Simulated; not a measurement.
# quartet OH at 3 levels

We compute a comparison of 3 runs (U-r2SCAN0/3-21G, UCCSD/3-21G, UCCSD(T)/cc-pVDZ) of quartet OH. 

The calculation is run with an electronic-structure code.

62 further runs of the same task are left out: 62 set aside as unsound or not needed.

**Experimental background.**

The best established values for the free radical concern the A ²Σ⁺–X ²Π transition. Comb-referenced laser-induced fluorescence on a cold molecular beam puts the v = 0 origin of A at 971954529.2 MHz for ¹⁶OH and at 973940524.8 MHz for ¹⁶OD, the latter with errors of 0.021 and 0.062 MHz [1]. These are origins of an effective Hamiltonian written in N². The stretch is softer in A than in X, so zero-point energy lowers the origin by roughly 280 cm⁻¹ in OH and 200 cm⁻¹ in OD relative to the difference between the potential minima.

For OD, a fit to earlier term values gives 32528.873 cm⁻¹, counted from the lowest X level [2]. This is about 42 cm⁻¹ above the beam value because the zero of energy differs.

The rotational constants of A (v = 0) are 508601.5809 ± 0.0053 MHz for OH and 271124.841 ± 0.013 MHz for OD [1]. For X (v = 0), a global fit from earlier work gives 555661.4693 and 296158.6891 MHz [1], while another set based on earlier data has 18.5504 and 9.8831 cm⁻¹ [2]. The two OH values differ by about 0.016 cm⁻¹, probably through the form of the Hamiltonian. The spin-orbit constant of X in OH, also from earlier data, is −139.0746 cm⁻¹ [2].

Hyperfine constants of A (v = 0) come from fits that join the beam lines to earlier splittings. For the proton, b_F is 772.077 ± 0.026 MHz and c is 161.732 ± 0.068 MHz; for the deuteron they are 118.468 ± 0.020 and 24.863 ± 0.056 MHz, with eQq₀ = 0.277 ± 0.026 MHz [1]. The ratios of H to D, near 6.5, are those expected from the nuclear moments.

The D ²Σ⁻ state was measured by vacuum-ultraviolet Fourier-transform absorption in discharges through water vapour and helium. Counted from the lowest X level, its v = 0 and v = 1 origins are 81798.3457 ± 0.0084 and 84361.745 ± 0.033 cm⁻¹ in OH, and 81904.8700 ± 0.0092 and 83813.5024 ± 0.0059 cm⁻¹ in OD [2]. The vibrational intervals are thus 2563.40 and 1908.63 cm⁻¹. In OD, B is 8.22893 ± 0.00045 cm⁻¹ for v = 0 and 8.0568 ± 0.0059 cm⁻¹ for v = 1 [2].

Matrix values are less direct. The OH stretch lies at 3548.5 cm⁻¹ in irradiated, carbon-doped solid argon at 10 K [4]. A harmonic frequency for the free radical should be roughly 190 cm⁻¹ higher, mostly through anharmonicity, with some 20 cm⁻¹ due to the matrix. In solid neon at 7 K, OH from photolysed trace water shows sharp lines at 308 and 283 nm [3], which match the 0–0 and 1–0 bands of A–X.

The most doubtful value for structural comparison is B = 15.201 ± 0.014 cm⁻¹ for D (v = 0) in OH, a locally perturbed level fitted with higher-order terms [2]. It is about two per cent below what mass scaling from OD gives.

Sources

[1] "Precision spectra of $A\, ^2\Sigma^+,v'=0 \leftarrow X\, ^2\Pi_{3/2},v''=0,J''=3/2$ transitions in $^{16}$OH and $^{16}$OD" (2018, arXiv:1805.10194)
[2] "High-resolution one-photon absorption spectroscopy of the $D\,{}^2\Sigma^- \leftarrow X\,{}^2\Pi$ system of radical OH and OD" (2017, arXiv:1709.02509)
[3] "Can neutral and ionized PAHs be carriers of the UV extinction bump and the diffuse interstellar bands?" (2011, arXiv:1108.2972)
[4] "Laboratory experiments on the low temperature formation of carbonaceous grains in the ISM" (2017, arXiv:1710.08445)

The runs below aren't set against these values.

### 1 Starting point

OH has 2 atoms, charge 0, and is taken as a quartet. As SMILES of the parent species, `[OH]`. The coordinates come from a GFN2-xTB relaxation. That shape belongs to the parent species and isn't relaxed for this state.

Bond lengths: O1–H2 0.963 Å.

### 2 A single-point energy at U-r2SCAN0/3-21G (run 1)

The input, job.yaml:

```yaml
basis:
  gaussian: {orbitals: 3-21G.json}
crystal:
  periodic: [false, false, false]
  atoms:
    - {symbol: O, position_ang: [0.411770, -0.131830, 0.212430]}
    - {symbol: H, position_ang: [-0.411770, 0.131830, -0.212430]}
accuracy: high
hamiltonian: {xc: {name: r2SCAN0}}
magnetization: {spin_polarized: true, initial_magnetization: 3}
```

The basis set 3-21G is read from a file made from the Basis Set Exchange's data (not shown).

Launch:

```
$ dft run job.yaml --threads 1 --pin off --max-ram 2610MiB --events-out events.jsonl --progress --plain --runs-dir runs
```

The program printed:

```text
Warning: RAYON_NUM_THREADS=1 ignored (pool sized by the plan → 1); use --threads N
Functional definition: r2SCAN0
  name "r2SCAN0"
  parameter a = 0.25
  parameter k0 = 0.174
  parameter k1 = 0.065
  parameter a1 = 4.9479
  exchange = (1 - a)*r2scan_x(k0 = k0, k1 = k1, a1 = a1) + a*exact_x
  correlation = r2scan_c
150 factors; integrals over basis functions are off by at most 5.2e-9 eV
mean field evaluation 1: about -2039.2405 eV, gradient 7.7e0 eV
mean field evaluation 2: about -2039.5385 eV, gradient 4.2e0 eV
mean field evaluation 4: about -2039.5876 eV, gradient 3.6e-1 eV
mean field evaluation 8: about -2039.5868 eV, gradient 1.3e-2 eV
mean field evaluation 16: about -2039.5868 eV, gradient 6.1e-8 eV
mean field -2039.58683253 eV, -74.9534336139 hartree, gradient 6.1e-8 eV, S^2 3.752009; 0 other end points of the search recorded, 0 dependent functions left out
reference -2039.58683284 eV, -74.9534336251 hartree; 6, 3 occupied and 5, 8 virtual orbitals, 150 factors
Total energy: -2039.58683284 eV, -74.9534336251 hartree
```

Wall time 0.92 s (1 thread of Arm Neoverse V2, shared host); peak memory 0.11 GiB.

### 3 The energy at UCCSD/3-21G (run 2)

The input, molecule.yaml:

```yaml
crystal:
  periodic: [false, false, false]
  atoms:
    - symbol: O
      position_ang: [0.411770, -0.131830, 0.212430]
    - symbol: H
      position_ang: [-0.411770, 0.131830, -0.212430]
basis:
  gaussian:
    orbitals: 3-21G.json
magnetization:
  spin_polarized: true
  initial_magnetization: 3
correlation:
  method: ccsd
  frozen_orbitals: {H: 0, O: 1}
accuracy: high
scf:
  omitted_lower_state_checks: [cluster_reference, increment]
```

The basis set 3-21G is read from a file made from the Basis Set Exchange's data (not shown).

Launch:

```
$ dft run molecule.yaml --threads 1 --pin off --max-ram 2610MiB --events-out events.jsonl --progress --plain --runs-dir runs
```

The program printed, shortened:

```text
Warning: RAYON_NUM_THREADS=1 ignored (pool sized by the plan → 1); use --threads N
Functional definition: HF
  name "HF"
[...]
150 factors; integrals over basis functions are off by at most 5.2e-9 eV
[...]
mean field -2032.71382379 eV, -74.7008552013 hartree, gradient 2.3e-8 eV, S^2 3.753644; 0 other end points of the search recorded, 0 dependent functions left out
1 core orbitals not correlated: weight in the atoms' cores, before any rotation towards them, 1.000 or more for the frozen orbitals, at most 0.000 for the correlated occupied ones
reference -2032.71382379 eV, -74.7008552013 hartree; 5, 2 occupied and 5, 8 virtual orbitals, 150 factors
second order -1.48769950 eV of doubles, -0.00000000 eV of singles
cycle   1  -1.65577106 eV  change   -1.7e-1 eV  update   1.8e-2
[...]
cycle  15  -1.70439405 eV  change   3.6e-11 eV  update  1.3e-10
Total energy: -2034.41821784 eV, -74.7634905274 hartree
Checks for a lower state left out: cluster_reference, increment
```

Wall time 0.14 s (1 thread of Arm Neoverse V2, shared host).

### 4 The energy at UCCSD(T)/cc-pVDZ (run 3)

The input, run.yaml:

```yaml
crystal:
  periodic: [false, false, false]
  atoms:
    - {symbol: O, position_ang: [0.411770, -0.131830, 0.212430]}
    - {symbol: H, position_ang: [-0.411770, 0.131830, -0.212430]}
basis:
  gaussian:
    orbitals: cc-pVDZ
magnetization:
  spin_polarized: true
  initial_magnetization: 3
accuracy: high
total_charge: 0
scf:
  omitted_lower_state_checks: [cluster_reference, increment]
correlation:
  method: ccsd_t
  frozen_orbitals: {H: 0, O: 1}
```

Launch:

```
$ dft run run.yaml --threads 1 --pin off --max-ram 2610MiB --events-out events.jsonl --progress --plain --runs-dir runs
```

The program printed, shortened:

```text
Warning: RAYON_NUM_THREADS=1 ignored (pool sized by the plan → 1); use --threads N
[... 2 set-up lines as earlier in the session ...]
[...]
305 factors; integrals over basis functions are off by at most 1.6e-9 eV
[...]
mean field -2044.73252404 eV, -75.1425342889 hartree, gradient 9.7e-8 eV, S^2 3.757478; 0 other end points of the search recorded, 0 dependent functions left out
1 core orbitals not correlated: weight in the atoms' cores, before any rotation towards them, 1.000 or more for the frozen orbitals, at most 0.000 for the correlated occupied ones
reference -2044.73252404 eV, -75.1425342889 hartree; 5, 2 occupied and 13, 16 virtual orbitals, 305 factors
second order -3.03113755 eV of doubles, -0.00000000 eV of singles
cycle   1  -3.39948800 eV  change   -3.7e-1 eV  update   2.9e-2
[...]
cycle  16  -3.50438467 eV  change  -1.7e-10 eV  update  2.0e-10
perturbative correction -0.03474898 eV, -0.0012770014 hartree
Total energy: -2048.27165769 eV, -75.2725950515 hartree
Checks for a lower state left out: cluster_reference, increment
```

It took 0.22 s on 1 thread of Arm Neoverse V2, shared host.

### 5 Overview of the runs

| run | level | frozen core orbitals | energy (Eh) | ⟨S²⟩ | wall time |
| --- | --- | --- | --- | --- | --- |
| 1 | U-r2SCAN0/3-21G | – | -74.953434 | 3.752 | 0.92 s |
| 2 | UCCSD/3-21G | 1 | -74.763491 | 3.754 | 0.14 s |
| 3 | UCCSD(T)/cc-pVDZ | 1 | -75.272595 | 3.757 | 0.22 s |

### 6 What came out

| quantity | value |
| --- | --- |
| run 3: total energy | -75.27260 Eh |
| run 3: correlation energy (1 core orbital frozen) | -130.1 mEh |
| run 3: (T) correction | -1.28 mEh |
| run 3: ⟨S²⟩ of the reference determinant | 3.757 |
| run 3: T1 diagnostic | 0.007 |

All runs together took 1.3 s, the longest 0.92 s.
